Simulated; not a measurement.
# BSO (quartet): SPW92, PBE, r2SCAN, PBE0, B3LYP over vertical spin and charge gaps and displaced geometries, cc-pVDZ, part 2 of 3

Gaussian basis; cc-pVDZ, all electrons in the functionals.

**17. r2SCAN, displaced geometry v1**

File in.yaml:

```yaml
crystal:
  periodic: [false, false, false]
  atoms:
    - {symbol: B, position_ang: [-0.012354, -0.591710, 1.548115]}
    - {symbol: S, position_ang: [-0.013187, 0.388957, 0.086782]}
    - {symbol: O, position_ang: [0.034777, -0.379698, -1.220005]}
basis:
  gaussian: {orbitals: cc-pVDZ}
magnetization: {spin_polarized: true, initial_magnetization: 3}
hamiltonian: {xc: {name: r2SCAN}}
```

Launch:

```console
$ dft run in.yaml --threads 1 --pin off --events-out ev --progress --plain --max-ram 2393MiB
```

Standard output, shortened:

```text
Functional definition: r2SCAN
  name "r2SCAN"
  cite "Furness, Kaplan, Ning, Perdew & Sun, J. Phys. Chem. Lett. 11, 8208 (2020) doi:10.1021/acs.jpclett.0c02405"
  cite "Furness, Kaplan, Ning, Perdew & Sun, J. Phys. Chem. Lett. 11, 9248 (2020) doi:10.1021/acs.jpclett.0c03077"
  parent r2scan
[...]
540 factors; their error is unknown
[...]
mean field -13551.03459320 eV, -497.9913360790 hartree, gradient 4.0e-5 eV, S^2 3.762658; 4 other end points of the search recorded, 0 dependent functions left out
reference -13551.03460087 eV, -497.9913363608 hartree; 16, 13 occupied and 30, 33 virtual orbitals, 540 factors
Total energy: -13551.03460087 eV, -497.9913363608 hartree
```

Wall time 15 s (1 thread of Intel Xeon at 2.50GHz, shared host).

From the report: ⟨S²⟩ of the determinant 3.763 (pure quartet: 3.75).

From charge 0, quartet: 0.000 eV.

**18. r2SCAN, displaced geometry v2**

File in.yaml:

```yaml
crystal:
  periodic: [false, false, false]
  atoms:
    - {symbol: B, position_ang: [0.113778, -0.586796, 1.520188]}
    - {symbol: S, position_ang: [-0.051097, 0.418388, 0.081602]}
    - {symbol: O, position_ang: [0.025524, -0.442001, -1.190752]}
basis:
  gaussian: {orbitals: cc-pVDZ}
magnetization: {spin_polarized: true, initial_magnetization: 3}
hamiltonian: {xc: {name: r2SCAN}}
output: {forces: true}
```

The command is unchanged.

Standard output:

```text
Functional definition: r2SCAN
  name "r2SCAN"
  cite "Furness, Kaplan, Ning, Perdew & Sun, J. Phys. Chem. Lett. 11, 8208 (2020) doi:10.1021/acs.jpclett.0c02405"
  cite "Furness, Kaplan, Ning, Perdew & Sun, J. Phys. Chem. Lett. 11, 9248 (2020) doi:10.1021/acs.jpclett.0c03077"
  parent r2scan
  parameter k0 = 0.174
  parameter k1 = 0.065
  parameter a1 = 4.9479
  exchange = r2scan_x(k0 = k0, k1 = k1, a1 = a1)
  correlation = r2scan_c
540 factors; their error is unknown
mean field evaluation 1: about -13547.1590 eV, gradient 3.1e1 eV
mean field evaluation 2: about -13482.5546 eV, gradient 1.1e2 eV
mean field evaluation 4: about -13550.3921 eV, gradient 9.8e0 eV
mean field evaluation 8: about -13551.1249 eV, gradient 9.5e-2 eV
mean field evaluation 16: about -13551.0899 eV, gradient 1.6e-4 eV
mean field evaluation 32: about -13550.8354 eV, gradient 5.4e0 eV
mean field -13551.08985850 eV, -497.9933670412 hartree, gradient 3.6e-5 eV, S^2 3.763253; 4 other end points of the search recorded, 0 dependent functions left out
the calculation of the forces begins
reference -13551.08986621 eV, -497.9933673245 hartree; 16, 13 occupied and 30, 33 virtual orbitals, 540 factors
Total energy: -13551.08986621 eV, -497.9933673245 hartree
Atom 0 at     0.113778    -0.586796     1.520188 Å, force     0.042363    -0.243972     0.440222 eV/Å
Atom 1 at    -0.051097     0.418388     0.081602 Å, force    -0.113540     1.074005     0.893620 eV/Å
Atom 2 at     0.025524    -0.442001    -1.190752 Å, force     0.071177    -0.830033    -1.333842 eV/Å
Dipole moment:    -0.014551     0.161410     0.231818 e Å
```

Wall time 13 s (1 thread of Intel Xeon at 2.50GHz, shared host).

From the report: ⟨S²⟩ of the determinant 3.763 (pure quartet: 3.75).

From charge 0, quartet: -0.056 eV.

**19. PBE0, charge 0, quartet**

File in.yaml:

```yaml
crystal:
  periodic: [false, false, false]
  atoms:
    - {symbol: B, position_ang: [0.000000, -0.588771, 1.527430]}
    - {symbol: S, position_ang: [0.000000, 0.408039, 0.077250]}
    - {symbol: O, position_ang: [0.000000, -0.419926, -1.186924]}
basis:
  gaussian: {orbitals: cc-pVDZ}
magnetization: {spin_polarized: true, initial_magnetization: 3}
hamiltonian: {xc: {name: PBE0}}
output: {forces: true, orbitals: {seedname: orbitals}}
```

The command is unchanged.

Standard output:

```text
Functional definition: PBE0
  name "PBE0"
  cite "Adamo & Barone, J. Chem. Phys. 110, 6158 (1999) doi:10.1063/1.478522"
  cite "Perdew, Burke & Ernzerhof, Phys. Rev. Lett. 77, 3865 (1996) doi:10.1103/PhysRevLett.77.3865"
  parent pbe
  parameter a = 0.25
  parameter kappa = 0.804
  parameter beta = 0.06672455060314922
  exchange = (1 - a)*pbe_x(kappa = kappa, mu = beta*pi^2/3) + a*exact_x
  correlation = pbe_c(beta = beta)
453 factors; integrals over basis functions are off by at most 1.0e-3 eV
mean field evaluation 1: about -13542.6113 eV, gradient 2.7e1 eV
mean field evaluation 2: about -13520.2307 eV, gradient 7.6e1 eV
mean field evaluation 4: about -13545.6425 eV, gradient 4.9e0 eV
mean field evaluation 8: about -13546.0609 eV, gradient 3.2e-1 eV
mean field evaluation 16: about -13546.0628 eV, gradient 9.9e-4 eV
mean field -13546.06283380 eV, -497.8086272911 hartree, gradient 2.0e-5 eV, S^2 3.763280; 1 other end points of the search recorded, 0 dependent functions left out
the calculation of the forces begins
reference -13546.06285327 eV, -497.8086280064 hartree; 16, 13 occupied and 30, 33 virtual orbitals, 453 factors
Total energy: -13546.06285327 eV, -497.8086280064 hartree
Atom 0 at     0.000000    -0.588771     1.527430 Å, force     0.000000    -0.319762     0.347476 eV/Å
Atom 1 at     0.000000     0.408039     0.077250 Å, force     0.000000     1.569294     1.418638 eV/Å
Atom 2 at     0.000000    -0.419926    -1.186924 Å, force    -0.000000    -1.249532    -1.766114 eV/Å
Dipole moment:     0.000000     0.161321     0.243989 e Å
```

Run time: 6 s. Hardware: 1 thread of Intel Xeon at 2.50GHz, shared host.

From the report: ⟨S²⟩ of the determinant 3.763 (pure quartet: 3.75).

**20. PBE0, charge 0, doublet**

Edit in.yaml of step 19 so:

```diff
@@ -8,3 +8,3 @@
   gaussian: {orbitals: cc-pVDZ}
-magnetization: {spin_polarized: true, initial_magnetization: 3}
+magnetization: {spin_polarized: true, initial_magnetization: 1}
 hamiltonian: {xc: {name: PBE0}}
```

The command is unchanged.

Standard output:

```text
Functional definition: PBE0
  name "PBE0"
  cite "Adamo & Barone, J. Chem. Phys. 110, 6158 (1999) doi:10.1063/1.478522"
  cite "Perdew, Burke & Ernzerhof, Phys. Rev. Lett. 77, 3865 (1996) doi:10.1103/PhysRevLett.77.3865"
  parent pbe
  parameter a = 0.25
  parameter kappa = 0.804
  parameter beta = 0.06672455060314922
  exchange = (1 - a)*pbe_x(kappa = kappa, mu = beta*pi^2/3) + a*exact_x
  correlation = pbe_c(beta = beta)
453 factors; integrals over basis functions are off by at most 1.0e-3 eV
mean field evaluation 1: about -13541.7244 eV, gradient 3.4e1 eV
mean field evaluation 2: about -13415.4266 eV, gradient 1.4e2 eV
mean field evaluation 4: about -13544.1587 eV, gradient 1.9e1 eV
mean field evaluation 8: about -13546.4082 eV, gradient 2.1e-1 eV
mean field evaluation 16: about -13546.5468 eV, gradient 1.3e-2 eV
mean field evaluation 32: about -13546.5468 eV, gradient 1.8e-5 eV
mean field -13546.54682912 eV, -497.8264137911 hartree, gradient 6.9e-6 eV, S^2 0.761961; 5 other end points of the search recorded, 0 dependent functions left out
the calculation of the forces begins
reference -13546.54684666 eV, -497.8264144357 hartree; 15, 14 occupied and 31, 32 virtual orbitals, 453 factors
Total energy: -13546.54684666 eV, -497.8264144357 hartree
Atom 0 at     0.000000    -0.588771     1.527430 Å, force    -0.000000    -0.266137     0.609128 eV/Å
Atom 1 at     0.000000     0.408039     0.077250 Å, force     0.000000     0.989976     0.763268 eV/Å
Atom 2 at     0.000000    -0.419926    -1.186924 Å, force    -0.000000    -0.723838    -1.372395 eV/Å
Dipole moment:     0.000000     0.208125     0.354120 e Å
```

Run time: 9 s. Hardware: 1 thread of Intel Xeon at 2.50GHz, shared host.

From the report: ⟨S²⟩ of the determinant 0.762 (pure doublet: 0.75).

From charge 0, quartet: -0.484 eV.

The fields below are evaluated on a grid from the run's orbitals.

Frontier orbitals at PBE0/cc-pVDZ (alpha spin), with the share of their density that lies nearest to each atom:

| orbital | energy (eV) | lies on |
| --- | --- | --- |
| HOMO-1 | -7.89 | B1 44 %; O3 32 %; S2 24 % |
| HOMO | -7.16 | O3 43 %; S2 29 %; B1 28 % |
| LUMO | -3.68 | B1 77 %; S2 13 %; O3 10 % |

ELF in a plane through or near 3 of the atoms.

Ten even steps from ' ' (0.00) to '@' (0.99):
```
                                                        
                                                        
                                      ......            
                                  ..--==++==::..        
                ........        ..--**##%%%%**==..      
              ::--====--..      ..==##@@@@@@@@##==..    
            ::++##%%%%##==..  ..::==##@@@@@@@@@@%%==    
          ..==##%%%%%%##++::..::--::--##@@@@@@@@%%**..  
          ::++####==++##**====++==  --::##@@@@@@@@**::  
        ..--**%%##----##**++**%%**  @@==++@@@@@@@@**::  
        ..--++##%%####**::--::**%%++....**%%@@@@##==..  
          ::==++++++**==::%%--==##**----++##%%##**--    
            ..::::--++++..**::==++--::..::==++++--..    
                ..::++##++====**==::      ..::::..      
                  ::++%%@@@@@@##==..                    
                  ::++%%%%@@%%**--..                    
                  ::==**##%%##++::                      
                  ..::==++++==::..                      
                          ..                            
                                                        
```
The map spans 8.0 Å across and 6.4 Å up, centred on the molecule. Atoms in the plane (x, y in Å): B1 (1.4, 0.3), S2 (-0.1, -0.6), O3 (-1.3, 0.3).

On the surface of density 0.002 e/bohr³ the electrostatic potential runs from -1.29 V near O3 to 2.08 V near B1.

The spin density lies nearest to B1 53 %; O3 28 %; S2 19 %.

**21. PBE0, charge 0, sextet**

Edit in.yaml of step 20 so:

```diff
@@ -8,3 +8,3 @@
   gaussian: {orbitals: cc-pVDZ}
-magnetization: {spin_polarized: true, initial_magnetization: 1}
+magnetization: {spin_polarized: true, initial_magnetization: 5}
 hamiltonian: {xc: {name: PBE0}}
```

Same command.

Standard output:

```text
Functional definition: PBE0
  name "PBE0"
  cite "Adamo & Barone, J. Chem. Phys. 110, 6158 (1999) doi:10.1063/1.478522"
  cite "Perdew, Burke & Ernzerhof, Phys. Rev. Lett. 77, 3865 (1996) doi:10.1103/PhysRevLett.77.3865"
  parent pbe
  parameter a = 0.25
  parameter kappa = 0.804
  parameter beta = 0.06672455060314922
  exchange = (1 - a)*pbe_x(kappa = kappa, mu = beta*pi^2/3) + a*exact_x
  correlation = pbe_c(beta = beta)
454 factors; integrals over basis functions are off by at most 1.0e-3 eV
mean field evaluation 1: about -13540.7718 eV, gradient 1.5e1 eV
mean field evaluation 2: about -13539.8390 eV, gradient 2.3e1 eV
mean field evaluation 4: about -13542.1757 eV, gradient 1.8e0 eV
mean field evaluation 8: about -13542.3881 eV, gradient 2.4e-1 eV
mean field evaluation 16: about -13542.3886 eV, gradient 4.9e-4 eV
mean field -13542.38861567 eV, -497.6736022651 hartree, gradient 3.8e-5 eV, S^2 8.760369; 0 other end points of the search recorded, 0 dependent functions left out
the calculation of the forces begins
reference -13542.38863562 eV, -497.6736029984 hartree; 17, 12 occupied and 29, 34 virtual orbitals, 454 factors
Total energy: -13542.38863562 eV, -497.6736029984 hartree
Atom 0 at     0.000000    -0.588771     1.527430 Å, force     0.000000    -1.309364     1.902315 eV/Å
Atom 1 at     0.000000     0.408039     0.077250 Å, force    -0.000000     2.825048     0.408791 eV/Å
Atom 2 at     0.000000    -0.419926    -1.186924 Å, force    -0.000000    -1.515683    -2.311106 eV/Å
Dipole moment:     0.000000     0.357513    -0.320373 e Å
```

Wall time 6 s (1 thread of Intel Xeon at 2.50GHz, shared host).

From the report: ⟨S²⟩ of the determinant 8.760 (pure sextet: 8.75).

From charge 0, quartet: +3.674 eV.

**22. PBE0, charge 1, triplet**

Edit in.yaml of step 21 so:

```diff
@@ -8,3 +8,4 @@
   gaussian: {orbitals: cc-pVDZ}
-magnetization: {spin_polarized: true, initial_magnetization: 5}
+total_charge: 1
+magnetization: {spin_polarized: true, initial_magnetization: 2}
 hamiltonian: {xc: {name: PBE0}}
```

Launched as before.

Standard output:

```text
Functional definition: PBE0
  name "PBE0"
  cite "Adamo & Barone, J. Chem. Phys. 110, 6158 (1999) doi:10.1063/1.478522"
  cite "Perdew, Burke & Ernzerhof, Phys. Rev. Lett. 77, 3865 (1996) doi:10.1103/PhysRevLett.77.3865"
  parent pbe
  parameter a = 0.25
  parameter kappa = 0.804
  parameter beta = 0.06672455060314922
  exchange = (1 - a)*pbe_x(kappa = kappa, mu = beta*pi^2/3) + a*exact_x
  correlation = pbe_c(beta = beta)
453 factors; integrals over basis functions are off by at most 1.0e-3 eV
mean field evaluation 1: about -13520.8456 eV, gradient 6.0e1 eV
mean field evaluation 2: about -13291.9234 eV, gradient 1.6e2 eV
mean field evaluation 4: about -13534.1680 eV, gradient 2.0e1 eV
mean field evaluation 8: about -13537.0894 eV, gradient 5.4e-1 eV
mean field evaluation 16: about -13537.2380 eV, gradient 1.1e-2 eV
mean field evaluation 32: about -13536.5307 eV, gradient 4.5e0 eV
mean field -13537.23796725 eV, -497.4843194272 hartree, gradient 1.2e-5 eV, S^2 2.019548; 1 other end points of the search recorded, 0 dependent functions left out
the calculation of the forces begins
reference -13537.23798559 eV, -497.4843201010 hartree; 15, 13 occupied and 31, 33 virtual orbitals, 453 factors
Total energy: -13537.23798559 eV, -497.4843201010 hartree
Atom 0 at     0.000000    -0.588771     1.527430 Å, force    -0.000000    -1.345506     1.303936 eV/Å
Atom 1 at     0.000000     0.408039     0.077250 Å, force     0.000000     2.113779    -0.917714 eV/Å
Atom 2 at     0.000000    -0.419926    -1.186924 Å, force    -0.000000    -0.768273    -0.386222 eV/Å
Dipole moment:     0.000000    -0.098573     0.934365 e Å
```

Wall time 5.5 s (1 thread of Intel Xeon at 2.50GHz, shared host).

From the report: ⟨S²⟩ of the determinant 2.020 (pure triplet: 2.00).

From charge 0, quartet: +8.825 eV.

**23. PBE0, charge 1, quintet**

Edit in.yaml of step 22 so:

```diff
@@ -9,4 +9,4 @@
 total_charge: 1
-magnetization: {spin_polarized: true, initial_magnetization: 2}
+magnetization: {spin_polarized: true, initial_magnetization: 4}
 hamiltonian: {xc: {name: PBE0}}
-output: {forces: true, orbitals: {seedname: orbitals}}
+output: {orbitals: {seedname: orbitals}}
```

Same command.

Standard output, shortened:

```text
Functional definition: PBE0
  name "PBE0"
  cite "Adamo & Barone, J. Chem. Phys. 110, 6158 (1999) doi:10.1063/1.478522"
  cite "Perdew, Burke & Ernzerhof, Phys. Rev. Lett. 77, 3865 (1996) doi:10.1103/PhysRevLett.77.3865"
  parent pbe
[...]
453 factors; integrals over basis functions are off by at most 1.0e-3 eV
[...]
mean field -13535.36152900 eV, -497.4153615930 hartree, gradient 7.4e-5 eV, S^2 6.012586; 0 other end points of the search recorded, 0 dependent functions left out
reference -13535.36154947 eV, -497.4153623456 hartree; 16, 12 occupied and 30, 34 virtual orbitals, 453 factors
Total energy: -13535.36154947 eV, -497.4153623456 hartree
```

It took 4.8 s on 1 thread of Intel Xeon at 2.50GHz, shared host.

From the report: ⟨S²⟩ of the determinant 6.013 (pure quintet: 6.00).

From charge 0, quartet: +10.701 eV.

**24. PBE0, displaced geometry v1**

File in.yaml:

```yaml
crystal:
  periodic: [false, false, false]
  atoms:
    - {symbol: B, position_ang: [-0.012354, -0.591710, 1.548115]}
    - {symbol: S, position_ang: [-0.013187, 0.388957, 0.086782]}
    - {symbol: O, position_ang: [0.034777, -0.379698, -1.220005]}
basis:
  gaussian: {orbitals: cc-pVDZ}
magnetization: {spin_polarized: true, initial_magnetization: 3}
hamiltonian: {xc: {name: PBE0}}
output: {orbitals: {seedname: orbitals}}
```

The command is unchanged.

Standard output, shortened:

```text
Functional definition: PBE0
  name "PBE0"
  cite "Adamo & Barone, J. Chem. Phys. 110, 6158 (1999) doi:10.1063/1.478522"
  cite "Perdew, Burke & Ernzerhof, Phys. Rev. Lett. 77, 3865 (1996) doi:10.1103/PhysRevLett.77.3865"
  parent pbe
[...]
453 factors; integrals over basis functions are off by at most 1.0e-3 eV
[...]
mean field -13546.05549538 eV, -497.8083576092 hartree, gradient 1.8e-5 eV, S^2 3.763922; 1 other end points of the search recorded, 0 dependent functions left out
reference -13546.05551473 eV, -497.8083583203 hartree; 16, 13 occupied and 30, 33 virtual orbitals, 453 factors
Total energy: -13546.05551473 eV, -497.8083583203 hartree
```

Wall time 6 s (1 thread of Intel Xeon at 2.50GHz, shared host).

From the report: ⟨S²⟩ of the determinant 3.764 (pure quartet: 3.75).

From charge 0, quartet: +0.007 eV.

**25. PBE0, displaced geometry v2**

File in.yaml:

```yaml
crystal:
  periodic: [false, false, false]
  atoms:
    - {symbol: B, position_ang: [0.113778, -0.586796, 1.520188]}
    - {symbol: S, position_ang: [-0.051097, 0.418388, 0.081602]}
    - {symbol: O, position_ang: [0.025524, -0.442001, -1.190752]}
basis:
  gaussian: {orbitals: cc-pVDZ}
magnetization: {spin_polarized: true, initial_magnetization: 3}
hamiltonian: {xc: {name: PBE0}}
output: {forces: true, orbitals: {seedname: orbitals}}
```

The command is unchanged.

Standard output:

```text
Functional definition: PBE0
  name "PBE0"
  cite "Adamo & Barone, J. Chem. Phys. 110, 6158 (1999) doi:10.1063/1.478522"
  cite "Perdew, Burke & Ernzerhof, Phys. Rev. Lett. 77, 3865 (1996) doi:10.1103/PhysRevLett.77.3865"
  parent pbe
  parameter a = 0.25
  parameter kappa = 0.804
  parameter beta = 0.06672455060314922
  exchange = (1 - a)*pbe_x(kappa = kappa, mu = beta*pi^2/3) + a*exact_x
  correlation = pbe_c(beta = beta)
453 factors; integrals over basis functions are off by at most 1.0e-3 eV
mean field evaluation 1: about -13542.5290 eV, gradient 2.8e1 eV
mean field evaluation 2: about -13515.9980 eV, gradient 8.0e1 eV
mean field evaluation 4: about -13545.6335 eV, gradient 5.6e0 eV
mean field evaluation 8: about -13546.0914 eV, gradient 7.3e-1 eV
mean field evaluation 16: about -13546.1098 eV, gradient 8.5e-4 eV
mean field -13546.10975996 eV, -497.8103517956 hartree, gradient 2.7e-5 eV, S^2 3.764248; 3 other end points of the search recorded, 0 dependent functions left out
the calculation of the forces begins
reference -13546.10977940 eV, -497.8103525099 hartree; 16, 13 occupied and 30, 33 virtual orbitals, 453 factors
Total energy: -13546.10977940 eV, -497.8103525099 hartree
Atom 0 at     0.113778    -0.586796     1.520188 Å, force     0.024171    -0.146388     0.215711 eV/Å
Atom 1 at    -0.051097     0.418388     0.081602 Å, force    -0.082739     0.806154     0.767207 eV/Å
Atom 2 at     0.025524    -0.442001    -1.190752 Å, force     0.058568    -0.659766    -0.982919 eV/Å
Dipole moment:    -0.013700     0.159358     0.254748 e Å
```

Run time: 5.5 s. Hardware: 1 thread of Intel Xeon at 2.50GHz, shared host.

From the report: ⟨S²⟩ of the determinant 3.764 (pure quartet: 3.75).

From charge 0, quartet: -0.047 eV.

Orbitals, density, ELF and potential are computed afterwards from the orbital file.

Frontier orbitals at PBE0/cc-pVDZ (alpha spin), with the share of their density that lies nearest to each atom:

| orbital | energy (eV) | lies on |
| --- | --- | --- |
| HOMO | -6.27 | B1 78 %; S2 12 %; O3 10 % |
| LUMO | -2.31 | B1 72 %; S2 24 % |

ELF in a plane through or near 3 of the atoms.

Values, 10 rows by 14 columns:
```
0.00 0.00 0.00 0.00 0.00 0.00 0.01 0.01 0.00 0.00 0.00 0.00 0.00 0.00
0.00 0.00 0.00 0.00 0.04 0.34 0.57 0.39 0.08 0.01 0.00 0.00 0.00 0.00
0.00 0.00 0.00 0.00 0.15 0.71 0.93 0.85 0.32 0.04 0.09 0.14 0.02 0.00
0.00 0.00 0.00 0.02 0.07 0.53 0.65 0.48 0.49 0.34 0.69 0.77 0.41 0.02
0.00 0.00 0.14 0.62 0.76 0.63 0.25 0.28 0.84 0.74 0.91 0.91 0.69 0.13
0.00 0.00 0.22 0.78 0.87 0.46 0.64 0.66 0.71 0.92 0.47 0.90 0.65 0.13
0.00 0.00 0.07 0.52 0.87 0.92 0.54 0.24 0.81 0.70 0.87 0.83 0.41 0.04
0.00 0.00 0.01 0.16 0.56 0.71 0.22 0.11 0.83 0.93 0.90 0.66 0.17 0.01
0.00 0.00 0.00 0.00 0.02 0.03 0.00 0.14 0.64 0.72 0.54 0.17 0.01 0.00
0.00 0.00 0.00 0.00 0.00 0.00 0.00 0.01 0.03 0.04 0.02 0.00 0.00 0.00
```
The map spans 8.0 Å across and 6.4 Å up, centred on the molecule. Atoms in the plane (x, y in Å): B1 (1.4, -0.3), S2 (-0.1, 0.6), O3 (-1.3, -0.3).

On the surface of density 0.002 e/bohr³ the electrostatic potential runs from -1.02 V near O3 to 1.19 V near B1.

The spin density lies nearest to B1 60 %; O3 25 %; S2 15 %.

**26. B3LYP, charge 0, quartet**

File in.yaml:

```yaml
crystal:
  periodic: [false, false, false]
  atoms:
    - {symbol: B, position_ang: [0.000000, -0.588771, 1.527430]}
    - {symbol: S, position_ang: [0.000000, 0.408039, 0.077250]}
    - {symbol: O, position_ang: [0.000000, -0.419926, -1.186924]}
basis:
  gaussian: {orbitals: cc-pVDZ}
magnetization: {spin_polarized: true, initial_magnetization: 3}
hamiltonian: {xc: {name: B3LYP}}
```

Same command.

Standard output, shortened:

```text
Functional definition: B3LYP
  name "B3LYP"
  cite "Stephens, Devlin, Chabalowski & Frisch, J. Phys. Chem. 98, 11623 (1994) doi:10.1021/j100096a001"
  cite "Becke, Phys. Rev. A 38, 3098 (1988) doi:10.1103/PhysRevA.38.3098"
  cite "Lee, Yang & Parr, Phys. Rev. B 37, 785 (1988) doi:10.1103/PhysRevB.37.785"
  cite "Vosko, Wilk & Nusair, Can. J. Phys. 58, 1200 (1980) doi:10.1139/p80-159"
[...]
453 factors; integrals over basis functions are off by at most 1.0e-3 eV
[...]
mean field -13553.28410688 eV, -498.0740041821 hartree, gradient 4.6e-5 eV, S^2 3.759963; 2 other end points of the search recorded, 0 dependent functions left out
reference -13553.28428040 eV, -498.0740105586 hartree; 16, 13 occupied and 30, 33 virtual orbitals, 453 factors
Total energy: -13553.28428040 eV, -498.0740105586 hartree
```

Run time: 6 s. Hardware: 1 thread of Intel Xeon at 2.50GHz, shared host.

From the report: ⟨S²⟩ of the determinant 3.760 (pure quartet: 3.75).

(Continued in part 3 of 3.)
